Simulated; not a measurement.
# AlH3 (singlet): correlated methods under varied settings at distance Al1–H3 = 1.437 Å

Aim: run AlH3 (singlet) at one geometry under a spread of methods and options, and see what each costs and gives.

The runs use an electronic-structure code, Gaussian basis; the settings change from run to run.

21 further runs of the same task are left out: 9 for a known fault of the program, 9 that didn't finish, 3 set aside as unsound or not needed.

### 1 The system

The geometry derives from a PBE0/def2-TZVP stationary point (not a proven minimum). One bond is set to the value named and the two fragments are kept rigid.

4 atoms, charge 0, spin multiplicity 1.

Atoms are counted from 1 here; the program's logs count them from 0.

Bond lengths: Al1–H2 1.586 Å, Al1–H3 1.437 Å, Al1–H4 1.586 Å. Angles: H2–Al1–H3 120.0°, H2–Al1–H4 120.0°, H3–Al1–H4 120.0°.

As a file:

```mol
AlH3
  3D, bonds by distance, orders not assigned

  4  3  0  0  0  0  0  0  0  0999 V2000
   -0.0025    0.0043   -0.0000 Al  0  0
    1.5832    0.0194   -0.0001 H   0  0
   -0.7328    1.2419   -0.0025 H   0  0
   -0.7824   -1.3765    0.0029 H   0  0
  1  2  8  0
  1  3  8  0
  1  4  8  0
M  END
```

### 2 MRCISD+Q(6,6)/6-31G

in.yaml reads:

```yaml
crystal:
  periodic: [false, false, false]
  atoms:
    - {symbol: Al, position_ang: [-0.002541, 0.004306, -0.000009]}
    - {symbol: H, position_ang: [1.583235, 0.019357, -0.000092]}
    - {symbol: H, position_ang: [-0.732820, 1.241907, -0.002537]}
    - {symbol: H, position_ang: [-0.782395, -1.376538, 0.002864]}
basis:
  gaussian: {orbitals: 6-31G}
correlation: {method: fic_mrcisd_q, electrons: all, active_space: {window: {electrons: 6, orbitals: 6}}}
accuracy: high
```

Started as:

```sh
> dft run in.yaml --threads 1 --pin off --events-out ev --progress --plain --max-ram 2393MiB
```

What it wrote:

```text
Functional definition: HF
  name "HF"
  cite "Fock, Z. Phys. 61, 126 (1930) doi:10.1007/BF01340294"
  parent pbe
  exchange = exact_x
  correlation = 0
416 factors; integrals over basis functions are off by at most 2.7e-9 eV
mean field evaluation 1: about -6627.8771 eV, gradient 6.3e0 eV
mean field evaluation 2: about -6627.8804 eV, gradient 6.3e0 eV
mean field evaluation 4: about -6628.1387 eV, gradient 1.3e-1 eV
mean field evaluation 8: about -6628.1388 eV, gradient 7.7e-5 eV
mean field -6628.13878742 eV, -243.5796077238 hartree, gradient 5.2e-8 eV, S^2 0.000000; 0 other end points of the search recorded, 0 dependent functions left out
reference -6628.13878742 eV, -243.5796077238 hartree; 8, 8 occupied and 11, 11 virtual orbitals, 416 factors
state -6629.33186277 eV, -243.6234524343 hartree
contracted CI cycle   1: correlation 0.00000000 eV, 0.0000000000 hartree, residual 5.67e0 eV
contracted CI cycle   2: correlation -0.43093216 eV, -0.0158364649 hartree, residual 1.86e0 eV
contracted CI cycle   3: correlation -0.47097591 eV, -0.0173080456 hartree, residual 3.67e-1 eV
contracted CI cycle   4: correlation -0.47286312 eV, -0.0173773993 hartree, residual 1.01e-1 eV
contracted CI cycle   5: correlation -0.47302814 eV, -0.0173834635 hartree, residual 2.92e-2 eV
contracted CI cycle   6: correlation -0.47304232 eV, -0.0173839846 hartree, residual 8.81e-3 eV
contracted CI cycle   7: correlation -0.47304354 eV, -0.0173840293 hartree, residual 2.63e-3 eV
contracted CI cycle   8: correlation -0.47304364 eV, -0.0173840332 hartree, residual 7.64e-4 eV
contracted CI cycle   9: correlation -0.47304365 eV, -0.0173840335 hartree, residual 1.72e-4 eV
contracted CI cycle  10: correlation -0.47304365 eV, -0.0173840335 hartree, residual 4.27e-5 eV
contracted CI cycle  11: correlation -0.47304365 eV, -0.0173840335 hartree, residual 1.35e-5 eV
state -6629.33186277 eV, -243.6234524343 hartree; corrected -6629.81049022 eV, -243.6410416687 hartree
Total energy: -6629.81049022 eV, -243.6410416687 hartree
```

Run time: 1 s. Hardware: 1 thread of Arm Neoverse V2, shared host.

From the report: 208 determinants; active occupations 1.99, 1.97, 1.97, 0.03, 0.02, 0.02.

### 3 CCSD(T)/cc-pVTZ

Edit in.yaml of step 2 so:

```diff
@@ -8,4 +8,6 @@
 basis:
-  gaussian: {orbitals: 6-31G}
-correlation: {method: fic_mrcisd_q, electrons: all, active_space: {window: {electrons: 6, orbitals: 6}}}
-accuracy: high
+  gaussian: {orbitals: cc-pVTZ}
+magnetization: {spin_polarized: false}
+hamiltonian: {xc: {name: B3LYP}}
+correlation: {method: ccsd_t, electrons: outside_noble_gas}
+scf: {lower_state_search: light}
```

The command is unchanged.

What it wrote:

```text
Functional definition: B3LYP
  name "B3LYP"
  cite "Stephens, Devlin, Chabalowski & Frisch, J. Phys. Chem. 98, 11623 (1994) doi:10.1021/j100096a001"
  cite "Becke, Phys. Rev. A 38, 3098 (1988) doi:10.1103/PhysRevA.38.3098"
  cite "Lee, Yang & Parr, Phys. Rev. B 37, 785 (1988) doi:10.1103/PhysRevB.37.785"
  cite "Vosko, Wilk & Nusair, Can. J. Phys. 58, 1200 (1980) doi:10.1139/p80-159"
  parameter a0 = 0.2
  parameter ax = 0.72
  parameter ac = 0.81
  exchange = (1 - a0 - ax)*slater_x + ax*b88_x + a0*exact_x
  correlation = (1 - ac)*vwn_rpa_c + ac*lyp_c
441 factors; integrals over basis functions are off by at most 1.7e-3 eV
mean field evaluation 1: about -6645.1279 eV, gradient 1.3e1 eV
mean field evaluation 2: about -6645.1254 eV, gradient 1.3e1 eV
mean field evaluation 4: about -6645.7453 eV, gradient 5.2e-1 eV
mean field evaluation 8: about -6645.7453 eV, gradient 7.9e-4 eV
mean field -6645.74529228 eV, -244.2266348432 hartree, gradient 1.4e-6 eV, S^2 0.000000; 0 other end points of the search recorded, 0 dependent functions left out
5 core orbitals not correlated: weight in the atoms' cores, before any rotation towards them, 1.000 or more for the frozen orbitals, at most 0.000 for the correlated occupied ones
reference -6629.49475955 eV, -243.6294387804 hartree; 3, 3 occupied and 68, 68 virtual orbitals, 441 factors
second order -2.62915475 eV of doubles, -0.11930146 eV of singles
cycle   1  -3.17660890 eV  change   -4.3e-1 eV  update   4.8e-2
cycle   2  -3.34388271 eV  change   -1.7e-1 eV  update   1.5e-2
cycle   3  -3.34732965 eV  change   -3.4e-3 eV  update   2.2e-3
cycle   4  -3.34773535 eV  change   -4.1e-4 eV  update   7.3e-4
cycle   5  -3.34754052 eV  change    1.9e-4 eV  update   2.1e-4
cycle   6  -3.34748678 eV  change    5.4e-5 eV  update   5.7e-5
cycle   7  -3.34750756 eV  change   -2.1e-5 eV  update   1.4e-5
cycle   8  -3.34751000 eV  change   -2.4e-6 eV  update   3.3e-6
perturbative correction -0.04512692 eV, -0.0016583838 hartree
Total energy: -6632.88739646 eV, -243.7541158875 hartree
```

Run time: 1.1 s. Hardware: 1 thread of Arm Neoverse V2, shared host.

From the report: correlation -3.3926 eV; T1 0.016; largest double amplitude 0.03. The orbitals are Kohn-Sham ones, so correlation energy and T1 don't compare with those on Hartree-Fock orbitals.

### 4 CCSD(T)/pcseg-2

Edit in.yaml of step 3 so:

```diff
@@ -8,6 +8,5 @@
 basis:
-  gaussian: {orbitals: cc-pVTZ}
+  gaussian: {orbitals: pcseg-2}
 magnetization: {spin_polarized: false}
-hamiltonian: {xc: {name: B3LYP}}
-correlation: {method: ccsd_t, electrons: outside_noble_gas}
-scf: {lower_state_search: light}
+hamiltonian: {xc: {name: PBE0}, pseudopotentials: {relativity: none}}
+correlation: {method: ccsd_t, electrons: valence}
```

Same command.

What it wrote:

```text
Functional definition: PBE0
  name "PBE0"
  cite "Adamo & Barone, J. Chem. Phys. 110, 6158 (1999) doi:10.1063/1.478522"
  cite "Perdew, Burke & Ernzerhof, Phys. Rev. Lett. 77, 3865 (1996) doi:10.1103/PhysRevLett.77.3865"
  parent pbe
  parameter a = 0.25
  parameter kappa = 0.804
  parameter beta = 0.06672455060314922
  exchange = (1 - a)*pbe_x(kappa = kappa, mu = beta*pi^2/3) + a*exact_x
  correlation = pbe_c(beta = beta)
452 factors; integrals over basis functions are off by at most 1.0e-3 eV
mean field evaluation 1: about -6641.2159 eV, gradient 1.2e1 eV
mean field evaluation 2: about -6641.2081 eV, gradient 1.1e1 eV
mean field evaluation 4: about -6641.6533 eV, gradient 3.0e-1 eV
mean field evaluation 8: about -6641.6534 eV, gradient 3.1e-3 eV
mean field -6641.65339230 eV, -244.0762602927 hartree, gradient 9.5e-6 eV, S^2 0.000000; 0 other end points of the search recorded, 0 dependent functions left out
5 core orbitals not correlated: weight in the atoms' cores, before any rotation towards them, 1.000 or more for the frozen orbitals, at most 0.000 for the correlated occupied ones
reference -6629.40002482 eV, -243.6259573434 hartree; 3, 3 occupied and 68, 68 virtual orbitals, 452 factors
second order -2.56124754 eV of doubles, -0.08362796 eV of singles
cycle   1  -3.06270191 eV  change   -4.2e-1 eV  update   4.6e-2
cycle   2  -3.22482306 eV  change   -1.6e-1 eV  update   1.4e-2
cycle   3  -3.22734686 eV  change   -2.5e-3 eV  update   1.9e-3
cycle   4  -3.22772613 eV  change   -3.8e-4 eV  update   6.4e-4
cycle   5  -3.22755723 eV  change    1.7e-4 eV  update   1.8e-4
cycle   6  -3.22751490 eV  change    4.2e-5 eV  update   4.7e-5
cycle   7  -3.22753219 eV  change   -1.7e-5 eV  update   1.1e-5
cycle   8  -3.22753375 eV  change   -1.6e-6 eV  update   3.0e-6
perturbative correction -0.04000694 eV, -0.0014702278 hartree
Total energy: -6632.66756551 eV, -243.7460372489 hartree
```

Wall time 1.1 s (1 thread of Arm Neoverse V2, shared host).

From the report: correlation -3.2675 eV; T1 0.016; largest double amplitude 0.03. The orbitals are Kohn-Sham ones, so correlation energy and T1 don't compare with those on Hartree-Fock orbitals.

### 5 BCCD on UHF/cc-pVDZ

Edit in.yaml of step 4 so:

```diff
@@ -8,5 +8,5 @@
 basis:
-  gaussian: {orbitals: pcseg-2}
-magnetization: {spin_polarized: false}
-hamiltonian: {xc: {name: PBE0}, pseudopotentials: {relativity: none}}
-correlation: {method: ccsd_t, electrons: valence}
+  gaussian: {orbitals: cc-pVDZ}
+magnetization: {spin_polarized: true, initial_magnetization: 0}
+correlation: {method: bccd, electrons: all}
+output: {forces: true}
```

Same command.

What it wrote:

```text
Functional definition: HF
  name "HF"
  cite "Fock, Z. Phys. 61, 126 (1930) doi:10.1007/BF01340294"
  parent pbe
  exchange = exact_x
  correlation = 0
308 factors; integrals over basis functions are off by at most 1.1e-3 eV
mean field evaluation 1: about -6629.0017 eV, gradient 5.7e0 eV
mean field evaluation 2: about -6629.0026 eV, gradient 5.7e0 eV
mean field evaluation 4: about -6629.3702 eV, gradient 1.1e-1 eV
mean field evaluation 8: about -6629.3702 eV, gradient 7.7e-6 eV
mean field -6629.37016198 eV, -243.6248599041 hartree, gradient 7.7e-6 eV, S^2 0.000000; 0 other end points of the search recorded, 0 dependent functions left out
reference -6629.37016198 eV, -243.6248599041 hartree; 8, 8 occupied and 25, 25 virtual orbitals, 308 factors
second order -2.23598246 eV of doubles, -0.00000000 eV of singles
cycle   1  -2.71112778 eV  change   -4.8e-1 eV  update   4.9e-2
cycle   2  -2.88785656 eV  change   -1.8e-1 eV  update   1.6e-2
cycle   3  -2.88871356 eV  change   -8.6e-4 eV  update   3.4e-3
cycle   4  -2.88877574 eV  change   -6.2e-5 eV  update   9.0e-4
cycle   5  -2.88850067 eV  change    2.8e-4 eV  update   2.3e-4
cycle   6  -2.88843188 eV  change    6.9e-5 eV  update   4.6e-5
cycle   7  -2.88845413 eV  change   -2.2e-5 eV  update   1.4e-5
cycle   8  -2.88845733 eV  change   -3.2e-6 eV  update   3.6e-6
cycle   9  -2.88845547 eV  change    1.9e-6 eV  update   9.7e-7
the calculation of the forces begins
Total energy: -6632.25861744 eV, -243.7310086847 hartree
Atom 0 at    -0.002541     0.004306    -0.000009 Å, force     1.326782    -2.248493     0.004593 eV/Å
Atom 1 at     1.583235     0.019357    -0.000092 Å, force     0.056033    -0.028740     0.000057 eV/Å
Atom 2 at    -0.732820     1.241907    -0.002537 Å, force    -1.380882     2.340177    -0.004780 eV/Å
Atom 3 at    -0.782395    -1.376538     0.002864 Å, force    -0.001933    -0.062944     0.000130 eV/Å
Dipole moment:    -0.027002     0.045760    -0.000093 e Å
```

It took 1.6 s on 1 thread of Arm Neoverse V2, shared host.

From the report: ⟨S²⟩ of the determinant 0.000 (pure singlet: 0.00); correlation -2.8885 eV; largest double amplitude 0.03.

### 6 CCSDT on UHF/6-31G*

Edit in.yaml of step 5 so:

```diff
@@ -8,5 +8,5 @@
 basis:
-  gaussian: {orbitals: cc-pVDZ}
+  gaussian: {orbitals: "6-31G*"}
 magnetization: {spin_polarized: true, initial_magnetization: 0}
-correlation: {method: bccd, electrons: all}
-output: {forces: true}
+hamiltonian: {pseudopotentials: {relativity: none}}
+correlation: {method: ccsdt, electrons: outside_noble_gas}
```

Same command.

What it wrote:

```text
Functional definition: HF
  name "HF"
  cite "Fock, Z. Phys. 61, 126 (1930) doi:10.1007/BF01340294"
  parent pbe
  exchange = exact_x
  correlation = 0
449 factors; integrals over basis functions are off by at most 1.8e-7 eV
mean field evaluation 1: about -6628.6000 eV, gradient 5.5e0 eV
mean field evaluation 2: about -6628.6053 eV, gradient 5.5e0 eV
mean field evaluation 4: about -6628.9423 eV, gradient 1.2e-1 eV
mean field evaluation 8: about -6628.9424 eV, gradient 3.7e-6 eV
mean field -6628.94241703 eV, -243.6091405673 hartree, gradient 3.7e-6 eV, S^2 0.000000; 0 other end points of the search recorded, 0 dependent functions left out
5 core orbitals not correlated: weight in the atoms' cores, before any rotation towards them, 1.000 or more for the frozen orbitals, at most 0.000 for the correlated occupied ones
reference -6628.94241703 eV, -243.6091405673 hartree; 3, 3 occupied and 17, 17 virtual orbitals, 449 factors
second order -1.43422236 eV of doubles, -0.00000000 eV of singles
cycle   1  -1.77673725 eV  change   -3.4e-1 eV  update   4.9e-2
cycle   2  -1.95893343 eV  change   -1.8e-1 eV  update   2.1e-2
cycle   3  -1.96934729 eV  change   -1.0e-2 eV  update   5.5e-3
cycle   4  -1.97051796 eV  change   -1.2e-3 eV  update   1.3e-3
cycle   5  -1.97025370 eV  change    2.6e-4 eV  update   4.3e-4
cycle   6  -1.97021470 eV  change    3.9e-5 eV  update   1.3e-4
cycle   7  -1.97029275 eV  change   -7.8e-5 eV  update   4.2e-5
cycle   8  -1.97029581 eV  change   -3.1e-6 eV  update   1.1e-5
cycle   9  -1.97028953 eV  change    6.3e-6 eV  update   2.5e-6
cycle  10  -1.97028991 eV  change   -3.8e-7 eV  update   7.5e-7
Total energy: -6630.91270694 eV, -243.6815473861 hartree
```

Wall time 0.69 s (1 thread of Arm Neoverse V2, shared host).

From the report: ⟨S²⟩ of the determinant 0.000 (pure singlet: 0.00); correlation -1.9703 eV; T1 0.013; largest double amplitude 0.03.

(Part 1 of 2 ends here.)
